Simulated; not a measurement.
# CHN with CH₃Cl: structure and interaction energy, part 3 of 4

Gaussian basis. The steps go on from the part before.

**15. CCSD(T)/def2-TZVPPD**

The inputs:

ab/in.yaml

```yaml
crystal:
  periodic: [false, false, false]
  atoms:
    - {symbol: C, position_ang: [0.189317, -0.199516, -2.207509]}
    - {symbol: N, position_ang: [1.097923, 0.482875, -2.059425]}
    - {symbol: H, position_ang: [-0.661146, -0.835374, -2.327868]}
    - {symbol: C, position_ang: [-0.014733, 0.198718, 1.371443]}
    - {symbol: Cl, position_ang: [-1.312981, -0.840916, 0.742954]}
    - {symbol: H, position_ang: [0.603831, 0.519674, 0.536636]}
    - {symbol: H, position_ang: [0.569776, -0.379846, 2.082244]}
    - {symbol: H, position_ang: [-0.471987, 1.054386, 1.861724]}
basis:
  gaussian: {orbitals: "def2-TZVPPD.json"}
correlation: {method: ccsd_t}
```

a/in.yaml

```yaml
crystal:
  periodic: [false, false, false]
  atoms:
    - {symbol: C, position_ang: [0.189317, -0.199516, -2.207509]}
    - {symbol: N, position_ang: [1.097923, 0.482875, -2.059425]}
    - {symbol: H, position_ang: [-0.661146, -0.835374, -2.327868]}
basis:
  gaussian:
    orbitals: "def2-TZVPPD.json"
    ghost_atoms:
      - {symbol: C, position_ang: [-0.014733, 0.198718, 1.371443]}
      - {symbol: Cl, position_ang: [-1.312981, -0.840916, 0.742954]}
      - {symbol: H, position_ang: [0.603831, 0.519674, 0.536636]}
      - {symbol: H, position_ang: [0.569776, -0.379846, 2.082244]}
      - {symbol: H, position_ang: [-0.471987, 1.054386, 1.861724]}
correlation: {method: ccsd_t}
```

b/in.yaml

```yaml
crystal:
  periodic: [false, false, false]
  atoms:
    - {symbol: C, position_ang: [-0.014733, 0.198718, 1.371443]}
    - {symbol: Cl, position_ang: [-1.312981, -0.840916, 0.742954]}
    - {symbol: H, position_ang: [0.603831, 0.519674, 0.536636]}
    - {symbol: H, position_ang: [0.569776, -0.379846, 2.082244]}
    - {symbol: H, position_ang: [-0.471987, 1.054386, 1.861724]}
basis:
  gaussian:
    orbitals: "def2-TZVPPD.json"
    ghost_atoms:
      - {symbol: C, position_ang: [0.189317, -0.199516, -2.207509]}
      - {symbol: N, position_ang: [1.097923, 0.482875, -2.059425]}
      - {symbol: H, position_ang: [-0.661146, -0.835374, -2.327868]}
correlation: {method: ccsd_t}
```

The same command starts each run, in its folder.

Run with:

```console
> dft run in.yaml --threads 4 --pin off --events-out ev --progress --plain --max-ram 9574MiB
```

ab printed (excerpt; [...] marks lines left out):

```text
Functional definition: HF
  name "HF"
  cite "Fock, Z. Phys. 61, 126 (1930) doi:10.1007/BF01340294"
  parent pbe
[...]
1340 factors; integrals over basis functions are off by at most 8.6e-4 eV
[...]
mean field -16110.67412196 eV, -592.0563537749 hartree, gradient 1.1e-6 eV, S^2 0.000000; 0 other end points of the search recorded, 0 dependent functions left out
8 core orbitals not correlated: weight in the atoms' cores, before any rotation towards them, 1.000 or more for the frozen orbitals, at most 0.000 for the correlated occupied ones
reference -16110.67412196 eV, -592.0563537749 hartree; 12, 12 occupied and 210, 210 virtual orbitals, 1340 factors
second order -19.66022983 eV of doubles, -0.00000000 eV of singles
cycle   1  -19.93383474 eV  change   -2.7e-1 eV  update   1.0e-1
[...]
cycle   9  -20.60153520 eV  change   -1.1e-5 eV  update   9.6e-6
perturbative correction -0.92749415 eV, -0.0340847813 hartree
Total energy: -16132.20315131 eV, -592.8475310106 hartree
```

a printed (excerpt; [...] marks lines left out):

```text
[... 4 set-up lines as earlier in the session ...]
[...]
1344 factors; integrals over basis functions are off by at most 8.6e-4 eV
[...]
mean field -2528.28228750 eV, -92.9126603344 hartree, gradient 1.5e-6 eV, S^2 0.000000; 0 other end points of the search recorded, 0 dependent functions left out
2 core orbitals not correlated: weight in the atoms' cores, before any rotation towards them, 1.000 or more for the frozen orbitals, at most 0.000 for the correlated occupied ones
reference -2528.28228750 eV, -92.9126603344 hartree; 5, 5 occupied and 223, 223 virtual orbitals, 1344 factors
second order -9.36429503 eV of doubles, -0.00000000 eV of singles
cycle   1  -9.10048867 eV  change    2.6e-1 eV  update   8.0e-2
[...]
cycle   9  -9.48761980 eV  change   -7.9e-6 eV  update   5.7e-6
perturbative correction -0.48256715 eV, -0.0177340157 hartree
Total energy: -2538.25247446 eV, -93.2790579469 hartree
```

Output in b (excerpt; [...] marks lines left out):

```text
[... 4 set-up lines as earlier in the session ...]
[...]
1341 factors; integrals over basis functions are off by at most 8.8e-4 eV
[...]
mean field -13582.34168915 eV, -499.1418506345 hartree, gradient 2.7e-6 eV, S^2 0.000000; 0 other end points of the search recorded, 0 dependent functions left out
6 core orbitals not correlated: weight in the atoms' cores, before any rotation towards them, 1.000 or more for the frozen orbitals, at most 0.000 for the correlated occupied ones
reference -13582.34168915 eV, -499.1418506345 hartree; 7, 7 occupied and 217, 217 virtual orbitals, 1341 factors
second order -10.21895434 eV of doubles, -0.00000000 eV of singles
cycle   1  -10.77853739 eV  change   -5.6e-1 eV  update   5.9e-2
[...]
cycle   8  -11.06150867 eV  change   -9.9e-6 eV  update   1.3e-5
perturbative correction -0.43314903 eV, -0.0159179331 hartree
Total energy: -13593.83634685 eV, -499.5642715136 hartree
```

They took 74 s (ab), 20 s (a), 25 s (b) on 4 threads of Arm Neoverse V1, shared host; peak memory 4 GiB.

Interaction energy, ab − a − b: -114 meV.

**16. MP2/def2-QZVPPD**

ab/in.yaml: that of step 15 with these lines changed.

```diff
@@ -12,3 +12,3 @@
 basis:
-  gaussian: {orbitals: "def2-TZVPPD.json"}
-correlation: {method: ccsd_t}
+  gaussian: {orbitals: "def2-QZVPPD.json"}
+correlation: {method: mp2}
```

a/in.yaml: that of step 15 with these lines changed.

```diff
@@ -8,3 +8,3 @@
   gaussian:
-    orbitals: "def2-TZVPPD.json"
+    orbitals: "def2-QZVPPD.json"
     ghost_atoms:
@@ -15,2 +15,2 @@
       - {symbol: H, position_ang: [-0.471987, 1.054386, 1.861724]}
-correlation: {method: ccsd_t}
+correlation: {method: mp2}
```

b/in.yaml: that of step 15 with these lines changed.

```diff
@@ -10,3 +10,3 @@
   gaussian:
-    orbitals: "def2-TZVPPD.json"
+    orbitals: "def2-QZVPPD.json"
     ghost_atoms:
@@ -15,2 +15,2 @@
       - {symbol: H, position_ang: [-0.661146, -0.835374, -2.327868]}
-correlation: {method: ccsd_t}
+correlation: {method: mp2}
```

Each run has its own folder and the same command.

Run with:

```console
> dft run in.yaml --threads 4 --pin off --events-out ev --progress --plain --max-ram 9574MiB
```

Output in ab (excerpt; [...] marks lines left out):

```text
[... 4 set-up lines as earlier in the session ...]
[...]
2332 factors; integrals over basis functions are off by at most 8.2e-4 eV
[...]
mean field -16111.16116266 eV, -592.0742521906 hartree, gradient 1.6e-6 eV, S^2 0.000000; 0 other end points of the search recorded, 0 dependent functions left out
8 core orbitals not correlated: weight in the atoms' cores, before any rotation towards them, 1.000 or more for the frozen orbitals, at most 0.000 for the correlated occupied ones
reference -16111.16116266 eV, -592.0742521906 hartree; 12, 12 occupied and 380, 380 virtual orbitals, 2332 factors
second order -21.05127284 eV of doubles, -0.00000000 eV of singles
Total energy: -16132.21243551 eV, -592.8478721985 hartree
```

Output in a (excerpt; [...] marks lines left out):

```text
[... 4 set-up lines as earlier in the session ...]
[...]
2334 factors; integrals over basis functions are off by at most 8.2e-4 eV
[...]
mean field -2528.38202062 eV, -92.9163254588 hartree, gradient 1.8e-6 eV, S^2 0.000000; 0 other end points of the search recorded, 0 dependent functions left out
2 core orbitals not correlated: weight in the atoms' cores, before any rotation towards them, 1.000 or more for the frozen orbitals, at most 0.000 for the correlated occupied ones
reference -2528.38202062 eV, -92.9163254588 hartree; 5, 5 occupied and 393, 393 virtual orbitals, 2334 factors
second order -9.94787541 eV of doubles, -0.00000000 eV of singles
Total energy: -2538.32989603 eV, -93.2819031373 hartree
```

Log of b (excerpt; [...] marks lines left out):

```text
[... 4 set-up lines as earlier in the session ...]
[...]
2332 factors; integrals over basis functions are off by at most 8.2e-4 eV
[...]
mean field -13582.72866229 eV, -499.1560716349 hartree, gradient 3.2e-6 eV, S^2 0.000000; 0 other end points of the search recorded, 0 dependent functions left out
6 core orbitals not correlated: weight in the atoms' cores, before any rotation towards them, 1.000 or more for the frozen orbitals, at most 0.000 for the correlated occupied ones
reference -13582.72866229 eV, -499.1560716349 hartree; 7, 7 occupied and 387, 387 virtual orbitals, 2332 factors
second order -11.01613265 eV of doubles, -0.00000000 eV of singles
Total energy: -13593.74479494 eV, -499.5609070429 hartree
```

Times: 16 s (ab), 10 s (a), 10 s (b) on 4 threads of Arm Neoverse V1, shared host; peak memory 1.8 GiB.

Interaction energy, ab − a − b: -138 meV.

**17. Hartree-Fock/STO-3G**

ab/in.yaml: that of step 16 with these lines changed.

```diff
@@ -12,3 +12,3 @@
 basis:
-  gaussian: {orbitals: "def2-QZVPPD.json"}
-correlation: {method: mp2}
+  gaussian: {orbitals: STO-3G}
+hamiltonian: {xc: hf}
```

a/in.yaml: that of step 16 with these lines changed.

```diff
@@ -8,3 +8,3 @@
   gaussian:
-    orbitals: "def2-QZVPPD.json"
+    orbitals: STO-3G
     ghost_atoms:
@@ -15,2 +15,2 @@
       - {symbol: H, position_ang: [-0.471987, 1.054386, 1.861724]}
-correlation: {method: mp2}
+hamiltonian: {xc: hf}
```

b/in.yaml: that of step 16 with these lines changed.

```diff
@@ -10,3 +10,3 @@
   gaussian:
-    orbitals: "def2-QZVPPD.json"
+    orbitals: STO-3G
     ghost_atoms:
@@ -15,2 +15,2 @@
       - {symbol: H, position_ang: [-0.661146, -0.835374, -2.327868]}
-correlation: {method: mp2}
+hamiltonian: {xc: hf}
```

Each run has its own folder and the same command.

Run with:

```console
> dft run in.yaml --threads 4 --pin off --events-out ev --progress --plain --max-ram 9574MiB
```

Log of ab (excerpt; [...] marks lines left out):

```text
[... 4 set-up lines as earlier in the session ...]
[...]
355 factors; integrals over basis functions are off by at most 3.1e-5 eV
[...]
mean field -15929.53139456 eV, -585.3994813258 hartree, gradient 5.4e-5 eV, S^2 0.000000; 0 other end points of the search recorded, 0 dependent functions left out
reference -15929.53139456 eV, -585.3994813258 hartree; 20, 20 occupied and 8, 8 virtual orbitals, 355 factors
Total energy: -15929.53139456 eV, -585.3994813258 hartree
```

Output in a (excerpt; [...] marks lines left out):

```text
[... 4 set-up lines as earlier in the session ...]
[...]
292 factors; integrals over basis functions are off by at most 1.7e-3 eV
[...]
mean field -2494.62583660 eV, -91.6758085770 hartree, gradient 5.4e-5 eV, S^2 0.000000; 0 other end points of the search recorded, 0 dependent functions left out
reference -2494.62583660 eV, -91.6758085770 hartree; 7, 7 occupied and 21, 21 virtual orbitals, 292 factors
Total energy: -2494.62583660 eV, -91.6758085770 hartree
```

Log of b (excerpt; [...] marks lines left out):

```text
[... 4 set-up lines as earlier in the session ...]
[...]
311 factors; integrals over basis functions are off by at most 1.6e-3 eV
[...]
mean field -13434.88625014 eV, -493.7229631997 hartree, gradient 4.8e-5 eV, S^2 0.000000; 0 other end points of the search recorded, 0 dependent functions left out
reference -13434.88625014 eV, -493.7229631997 hartree; 13, 13 occupied and 15, 15 virtual orbitals, 311 factors
Total energy: -13434.88625014 eV, -493.7229631997 hartree
```

Times: 0.1 s (ab), 0.1 s (a), 0.1 s (b) on 4 threads of Arm Neoverse V1, shared host.

E(ab) − E(a) − E(b) = -19 meV.

**18. PBE-D4/STO-3G**

Each input of step 17 (ab, a, b) changes in the same lines:

```diff
-hamiltonian: {xc: hf}
+hamiltonian: {xc: pbe, dispersion: d4}
```

Each run has its own folder and the same command.

Run with:

```console
> dft run in.yaml --threads 4 --pin off --events-out ev --progress --plain --max-ram 9574MiB
```

ab printed (excerpt; [...] marks lines left out):

```text
[... 4 set-up lines as earlier in the session ...]
[...]
355 factors; integrals over basis functions are off by at most 3.1e-5 eV
[...]
mean field -15958.08735910 eV, -586.4488936670 hartree, gradient 2.6e-5 eV, S^2 0.000000; 0 other end points of the search recorded, 0 dependent functions left out
reference -15958.08737927 eV, -586.4488944082 hartree; 20, 20 occupied and 8, 8 virtual orbitals, 355 factors
Total energy: -15958.20117245 eV, -586.4530762301 hartree
```

Output in a (excerpt; [...] marks lines left out):

```text
[... 4 set-up lines as earlier in the session ...]
[...]
292 factors; integrals over basis functions are off by at most 1.7e-3 eV
[...]
mean field -2505.98260738 eV, -92.0931622052 hartree, gradient 5.6e-6 eV, S^2 0.000000; 0 other end points of the search recorded, 0 dependent functions left out
reference -2505.98262034 eV, -92.0931626816 hartree; 7, 7 occupied and 21, 21 virtual orbitals, 292 factors
Total energy: -2506.00114695 eV, -92.0938435217 hartree
```

Log of b (excerpt; [...] marks lines left out):

```text
[... 4 set-up lines as earlier in the session ...]
[...]
311 factors; integrals over basis functions are off by at most 1.6e-3 eV
[...]
mean field -13452.05828638 eV, -494.3540238917 hartree, gradient 2.7e-5 eV, S^2 0.000000; 0 other end points of the search recorded, 0 dependent functions left out
reference -13452.05830426 eV, -494.3540245490 hartree; 13, 13 occupied and 15, 15 virtual orbitals, 311 factors
Total energy: -13452.10857093 eV, -494.3558718149 hartree
```

Wall times: 0.25 s (ab), 0.25 s (a), 0.25 s (b) on 4 threads of Arm Neoverse V1, shared host.

E(ab) − E(a) − E(b) = -91 meV.

**19. B3LYP-D4/6-31G**

ab/in.yaml: that of step 18 with these lines changed.

```diff
@@ -12,3 +12,3 @@
 basis:
-  gaussian: {orbitals: STO-3G}
-hamiltonian: {xc: pbe, dispersion: d4}
+  gaussian: {orbitals: 6-31G}
+hamiltonian: {xc: {name: B3LYP}, dispersion: d4}
```

a/in.yaml: that of step 18 with these lines changed.

```diff
@@ -8,3 +8,3 @@
   gaussian:
-    orbitals: STO-3G
+    orbitals: 6-31G
     ghost_atoms:
@@ -15,2 +15,2 @@
       - {symbol: H, position_ang: [-0.471987, 1.054386, 1.861724]}
-hamiltonian: {xc: pbe, dispersion: d4}
+hamiltonian: {xc: {name: B3LYP}, dispersion: d4}
```

b/in.yaml: that of step 18 with these lines changed.

```diff
@@ -10,3 +10,3 @@
   gaussian:
-    orbitals: STO-3G
+    orbitals: 6-31G
     ghost_atoms:
@@ -15,2 +15,2 @@
       - {symbol: H, position_ang: [-0.661146, -0.835374, -2.327868]}
-hamiltonian: {xc: pbe, dispersion: d4}
+hamiltonian: {xc: {name: B3LYP}, dispersion: d4}
```

One command serves all of them, each in its own folder.

Run with:

```console
> dft run in.yaml --threads 4 --pin off --events-out ev --progress --plain --max-ram 9574MiB
```

Output in ab (excerpt; [...] marks lines left out):

```text
[... 6 set-up lines as earlier in the session ...]
[...]
656 factors; integrals over basis functions are off by at most 2.0e-4 eV
[...]
mean field -16149.23421716 eV, -593.4734111365 hartree, gradient 3.1e-5 eV, S^2 0.000000; 0 other end points of the search recorded, 0 dependent functions left out
reference -16149.23441372 eV, -593.4734183599 hartree; 20, 20 occupied and 28, 28 virtual orbitals, 656 factors
Total energy: -16149.41451724 eV, -593.4800370421 hartree
```

a printed (excerpt; [...] marks lines left out):

```text
[... 6 set-up lines as earlier in the session ...]
[...]
573 factors; integrals over basis functions are off by at most 8.0e-4 eV
[...]
a density is far from that of the atoms, so the factors are made again for it
596 factors; integrals over basis functions are off by at most 8.0e-4 eV
[...]
mean field -2541.32958953 eV, -93.3921398402 hartree, gradient 9.0e-6 eV, S^2 0.000000; 0 other end points of the search recorded, 0 dependent functions left out
reference -2541.32973325 eV, -93.3921451217 hartree; 7, 7 occupied and 41, 41 virtual orbitals, 596 factors
Total energy: -2541.35975437 eV, -93.3932483776 hartree
```

b printed (excerpt; [...] marks lines left out):

```text
[... 6 set-up lines as earlier in the session ...]
[...]
566 factors; integrals over basis functions are off by at most 1.1e-3 eV
[...]
mean field -13607.83851768 eV, -500.0788418005 hartree, gradient 9.1e-6 eV, S^2 0.000000; 0 other end points of the search recorded, 0 dependent functions left out
reference -13607.83868486 eV, -500.0788479441 hartree; 13, 13 occupied and 35, 35 virtual orbitals, 566 factors
Total energy: -13607.92047999 eV, -500.0818538598 hartree
```

Wall times: 0.5 s (ab), 0.55 s (a), 0.4 s (b) on 4 threads of Arm Neoverse V1, shared host.

Interaction energy, ab − a − b: -134 meV.

**20. SPW92/def2-SVP**

ab/in.yaml: that of step 19 with these lines changed.

```diff
@@ -12,3 +12,3 @@
 basis:
-  gaussian: {orbitals: 6-31G}
-hamiltonian: {xc: {name: B3LYP}, dispersion: d4}
+  gaussian: {orbitals: def2-SVP}
+hamiltonian: {xc: lda}
```

a/in.yaml: that of step 19 with these lines changed.

```diff
@@ -8,3 +8,3 @@
   gaussian:
-    orbitals: 6-31G
+    orbitals: def2-SVP
     ghost_atoms:
@@ -15,2 +15,2 @@
       - {symbol: H, position_ang: [-0.471987, 1.054386, 1.861724]}
-hamiltonian: {xc: {name: B3LYP}, dispersion: d4}
+hamiltonian: {xc: lda}
```

b/in.yaml: that of step 19 with these lines changed.

```diff
@@ -10,3 +10,3 @@
   gaussian:
-    orbitals: 6-31G
+    orbitals: def2-SVP
     ghost_atoms:
@@ -15,2 +15,2 @@
       - {symbol: H, position_ang: [-0.661146, -0.835374, -2.327868]}
-hamiltonian: {xc: {name: B3LYP}, dispersion: d4}
+hamiltonian: {xc: lda}
```

Each run has its own folder and the same command.

Run with:

```console
> dft run in.yaml --threads 4 --pin off --events-out ev --progress --plain --max-ram 9574MiB
```

Output in ab (excerpt; [...] marks lines left out):

```text
Functional definition: SPW92
  name "SPW92"
  cite "Dirac, Proc. Camb. Phil. Soc. 26, 376 (1930) doi:10.1017/S0305004100016108"
  cite "Slater, Phys. Rev. 81, 385 (1951) doi:10.1103/PhysRev.81.385"
  cite "Perdew & Wang, Phys. Rev. B 45, 13244 (1992) doi:10.1103/PhysRevB.45.13244"
[...]
915 factors; their error is unknown
[...]
mean field -16070.74900061 eV, -590.5891326277 hartree, gradient 1.4e-5 eV, S^2 0.000000; 0 other end points of the search recorded, 0 dependent functions left out
reference -16070.74902879 eV, -590.5891336631 hartree; 20, 20 occupied and 60, 60 virtual orbitals, 915 factors
Total energy: -16070.74902879 eV, -590.5891336631 hartree
```

Log of a (excerpt; [...] marks lines left out):

```text
[... 5 set-up lines as earlier in the session ...]
[...]
765 factors; their error is unknown
[...]
mean field -2518.07529500 eV, -92.5375602783 hartree, gradient 8.4e-6 eV, S^2 0.000000; 0 other end points of the search recorded, 0 dependent functions left out
reference -2518.07531706 eV, -92.5375610893 hartree; 7, 7 occupied and 73, 73 virtual orbitals, 765 factors
Total energy: -2518.07531706 eV, -92.5375610893 hartree
```

Log of b (excerpt; [...] marks lines left out):

```text
[... 5 set-up lines as earlier in the session ...]
[...]
776 factors; their error is unknown
[...]
mean field -13552.49208010 eV, -498.0448977346 hartree, gradient 1.9e-5 eV, S^2 0.000000; 0 other end points of the search recorded, 0 dependent functions left out
reference -13552.49210874 eV, -498.0448987872 hartree; 13, 13 occupied and 67, 67 virtual orbitals, 776 factors
Total energy: -13552.49210874 eV, -498.0448987872 hartree
```

Times: 0.3 s (ab), 0.25 s (a), 0.3 s (b) on 4 threads of Arm Neoverse V1, shared host.

Interaction energy, ab − a − b: -182 meV.

**21. PBE-D4/def2-SVP**

The same edit goes into each in.yaml of step 20 (ab, a, b):

```diff
-hamiltonian: {xc: lda}
+hamiltonian: {xc: pbe, dispersion: d4}
```

Each run has its own folder and the same command.

Run with:

```console
> dft run in.yaml --threads 4 --pin off --events-out ev --progress --plain --max-ram 9574MiB
```

Output in ab (excerpt; [...] marks lines left out):

```text
[... 4 set-up lines as earlier in the session ...]
[...]
915 factors; their error is unknown
[...]
mean field -16134.22609645 eV, -592.9218728733 hartree, gradient 1.4e-5 eV, S^2 0.000000; 0 other end points of the search recorded, 0 dependent functions left out
reference -16134.22612667 eV, -592.9218739839 hartree; 20, 20 occupied and 60, 60 virtual orbitals, 915 factors
Total energy: -16134.33991984 eV, -592.9260558059 hartree
```

a printed (excerpt; [...] marks lines left out):

```text
[... 4 set-up lines as earlier in the session ...]
[...]
765 factors; their error is unknown
[...]
mean field -2537.12010193 eV, -93.2374440243 hartree, gradient 6.4e-5 eV, S^2 0.000000; 0 other end points of the search recorded, 0 dependent functions left out
reference -2537.12012553 eV, -93.2374448916 hartree; 7, 7 occupied and 73, 73 virtual orbitals, 765 factors
Total energy: -2537.13865214 eV, -93.2381257317 hartree
```

Log of b (excerpt; [...] marks lines left out):

```text
[... 4 set-up lines as earlier in the session ...]
[...]
776 factors; their error is unknown
[...]
mean field -13597.01817884 eV, -499.6812016824 hartree, gradient 6.9e-5 eV, S^2 0.000000; 0 other end points of the search recorded, 0 dependent functions left out
reference -13597.01820941 eV, -499.6812028057 hartree; 13, 13 occupied and 67, 67 virtual orbitals, 776 factors
Total energy: -13597.06847607 eV, -499.6830500716 hartree
```

Times: 0.5 s (ab), 0.35 s (a), 0.4 s (b) on 4 threads of Arm Neoverse V1, shared host.

E(ab) − E(a) − E(b) = -133 meV.

(Continued in part 4 of 4.)
